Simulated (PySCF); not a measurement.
Molecule: SMILES CP(C)(C)=S, C₃H₉PS.

Atoms are numbered as in `[CH3:1][P:2]([CH3:3])([CH3:4])=[S:5]` (H(Xn): hydrogen on atom n).

Spin–spin couplings on one PBE0-D3(BJ)/def2-SVP geometry, PySCF 2.14.0 with density-fitted response routines, gas phase, non-relativistic, equivalent pairs averaged (spin–dipole term only in couplings to heteroatoms); isotopes $^{31}$P, $^{1}$H; basis pcJ-1.

Reference values (Hz): $^{2}J$(P2,H(C1)) = 13.0 (measured; solution; E. Pretsch, P. Bühlmann, M. Badertscher, Structure Determination of Organic Compounds, 4th ed., Springer 2009).

How do the couplings (Hz) change with the functional? Times are CPU seconds on 1 thread of an Arm Neoverse V1, shared host.

## Answers


```
functional  functions  $^{2}J$(P2,H(C1))  abs. error  core-s
        HF        233              -38.0        25.0      36
       LDA        233               -2.8        10.2      24
       PBE        233               -5.9         7.1      31
       KT2        233               -8.6         4.4      33
      PBE0        233              -10.9         2.1      39
     B97-2        233               -9.2         3.8      39
```

Errors compare magnitudes, without vibrational corrections. Closest: PBE0; furthest: HF.
